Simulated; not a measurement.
Results of r²SCAN0 (plane waves, PAW) for CaCl₂ (Pnnm, No. 58).

Settings: plane-wave cutoff 520 eV, 6×4×4 k mesh (along the axes of the cell as run), Fermi–Dirac smearing 0.01 eV, scalar-relativistic PAW data made under PBE.

Cell (measured lattice):

```
CaCl2
1.0
    4.20000     0.00000     0.00000
    0.00000     6.24000     0.00000
    0.00000     0.00000     6.43000
Ca Cl
2 4
Direct
  0.00000   0.00000   0.00000
  0.50000   0.50000   0.50000
  0.00000   0.27500   0.32500
  0.50000   0.77500   0.17500
  0.50000   0.22500   0.82500
  0.00000   0.72500   0.67500
```

Estimate the band gap that the calculation returns.


- band gap = 8.07 eV (on the SCF k mesh) (direct)

Measured, for comparison: band gap 6.9 eV (temperature not stated, no zero-point or thermal correction; as tabulated in Aguado et al. (1999), arXiv:cond-mat/9901145). Computed (rounded) less measured: band gap +1.17 eV.

Note: cell and atoms aren't relaxed at this level (largest force component 0.13 eV/Å).

Static lattice: no zero-point or thermal effects.

Cost on a shared machine: around 12 core-minutes (rough).

The program is a first-principles code.
